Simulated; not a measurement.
# AlH₂O (quartet): inputs that go wrong

3 inputs are run for AlH₂O (quartet) as typed; the log has to tell whether the result can be used and what must change.

Method: the settings change from run to run; program: unnamed code, Gaussian basis.

36 further runs of the same task are left out: 16 for a known fault of the program, 7 that didn't finish, 13 set aside as unsound or not needed.

### 1 What is computed

The geometry is a PBE0/def2-TZVP stationary point (not a proven minimum) of the parent state, kept for this charge and spin.

4 atoms, charge 0, spin multiplicity 4.

Atoms are counted from 1 here; the program's logs count them from 0.

Bond lengths: Al1–O2 1.700 Å, Al1–H3 1.613 Å, O2–H4 0.957 Å. Angles: O2–Al1–H3 118.4°, Al1–O2–H4 124.9°.

### 2 Try 1

Input file in.yaml:

```yaml
crystal:
  periodic: [false, false, false]
  atoms:
    - {symbol: Al, position_ang: [0.000000, -0.079020, 0.634433]}
    - {symbol: O, position_ang: [0.000000, 0.000201, -1.063260]}
    - {symbol: H, position_ang: [0.000000, 1.302005, 1.467317]}
    - {symbol: H, position_ang: [0.000000, 0.810086, -1.572931]}
basis:
  gaussian: {orbitals: STO-3G}
magnetization: {spin_polarized: false, initial_magnetization: 3}
correlation: {active_space: {window: {electrons: 2, orbitals: 200}}}
```

Launch:

```sh
dft run in.yaml --threads 1 --pin off --events-out ev --progress --plain --max-ram 2393MiB
```

The program printed:

```text
Functional definition: HF
  name "HF"
  cite "Fock, Z. Phys. 61, 126 (1930) doi:10.1007/BF01340294"
  parent pbe
  exchange = exact_x
  correlation = 0
189 factors; integrals over basis functions are off by at most 4.0e-5 eV
mean field evaluation 1: about -8534.9048 eV, gradient 1.1e1 eV
mean field evaluation 2: about -8534.9460 eV, gradient 1.1e1 eV
mean field evaluation 4: about -8535.9565 eV, gradient 2.2e0 eV
mean field evaluation 8: about -8536.3104 eV, gradient 1.6e0 eV
mean field evaluation 16: about -8536.4480 eV, gradient 3.2e-1 eV
mean field evaluation 32: about -8536.4039 eV, gradient 3.9e-2 eV
mean field evaluation 64: about -8530.4167 eV, gradient 9.0e0 eV
mean field -8536.90401515 eV, -313.7254360356 hartree, gradient 8.5e-7 eV, S^2 3.750000; 8 other end points of the search recorded, 0 dependent functions left out
reference -8536.90401515 eV, -313.7254360356 hartree; 13, 10 occupied and 3, 6 virtual orbitals, 189 factors
Error: 2 electrons in 200 orbitals form no window around the highest filled level of the reference
```

Wall time 0.46 s (1 thread of AMD EPYC, shared host).

**Diagnosis.** The run stopped with an error. The active window can't be built from these electrons and orbitals. To mend it, choose counts that fit the spin, the electrons and the basis.

### 3 Try 2

Input file in.yaml:

```yaml
crystal:
  periodic: [false, false, false]
  atoms:
    - {symbol: Al, position_ang: [0.000000, -0.079020, 0.634433]}
    - {symbol: O, position_ang: [0.000000, 0.000201, -1.063260]}
    - {symbol: H, position_ang: [0.000000, 1.302005, 1.467317]}
    - {symbol: H, position_ang: [0.000000, 0.810086, -1.572931]}
basis:
  gaussian: {orbitals: 6-31G}
magnetization: {spin_polarized: false, initial_magnetization: 3}
correlation: {method: bccd, electrons: valence}
scf: {lower_state_search: off}
scf: {max_iter: 3}
output: {forces: true}
```

The command is unchanged.

The program printed:

```text
Error: YAML parse error: error: line 13 column 1: duplicate mapping key: scf, set DuplicateKeyPolicy in Options if acceptable
  --> <input>:13:1
   |
11 | correlation: {method: bccd, electrons: valence}
12 | scf: {lower_state_search: off}
13 | scf: {max_iter: 3}
   | ^ duplicate mapping key: scf, set DuplicateKeyPolicy in Options if acceptable
14 | output: {forces: true}
   |
```

Wall time 0.03 s (1 thread of AMD EPYC, shared host).

Diagnosis: The run ended at the input check. Its message: «line 13 column 1: duplicate mapping key: scf, set DuplicateKeyPolicy in Options if acceptable» A key or section stands twice in the input, which the reader refuses. The cure: keep one of the two, with both settings in it.

### 4 Try 3

Input file in.yaml:

```yaml
crystal:
  periodic: [false, false, false]
  atoms:
    - {symbol: Al, position_ang: [0.000000, -0.079020, 0.634433]}
    - {symbol: O, position_ang: [0.000000, 0.000201, -1.063260]}
    - {symbol: H, position_ang: [0.000000, 1.302005, 1.467317]}
    - {symbol: H, position_ang: [0.000000, 0.810086, -1.572931]}
basis:
  gaussian: {orbitals: cc-pVDZ}
magnetization: {spin_polarized: false, initial_magnetization: 3}
correlation: {method: mp2, electrons: all}
accuracy: high
multiplicity: 3
```

Same command.

The program printed:

```text
Error: YAML parse error: error: line 13 column 1: unknown field `multiplicity`, expected one of crystal, accuracy, basis, kpoints, hamiltonian, magnetization, projection, total_charge, correlation, batch, efield, external_charges, scf, relax, neb, saddle, md, ramp, phonons, dielectric, real_time, elastic, magnetic_configurations, gw, evaluate, workflow, output, checkpoint, execution
  --> <input>:13:1
   |
11 | correlation: {method: mp2, electrons: all}
12 | accuracy: high
13 | multiplicity: 3
   | ^ unknown field `multiplicity`, expected one of crystal, accuracy, basis, kpoints, hamiltonian, magnetization, projection, total_charge, correlation, batch, efield, external_charges, scf, relax, neb, saddle, md, ramp, phonons, dielectric, real_time, elastic, magnetic_configurations, gw, evaluate, workflow, output, checkpoint, execution
```

Wall time 0.04 s (1 thread of AMD EPYC, shared host).

**Diagnosis.** The run was refused. The input holds a key that the program doesn't read here. Fix: remove it or spell it as the reference does.

### 5 How the runs ended

| try | level | ended | cause | time |
| --- | --- | --- | --- | --- |
| 1 | CASSCF(2,200)/STO-3G | stopped by an error | the active window can't be built from these electrons and orbitals | 0.46 s |
| 2 | BCCD on ROHF/6-31G | refused | a key or section stands twice in the input, which the reader refuses | 0.03 s |
| 3 | MP2 on ROHF/cc-pVDZ | refused | the input holds a key that the program doesn't read here | 0.04 s |

1 stopped by an error, 2 refused.
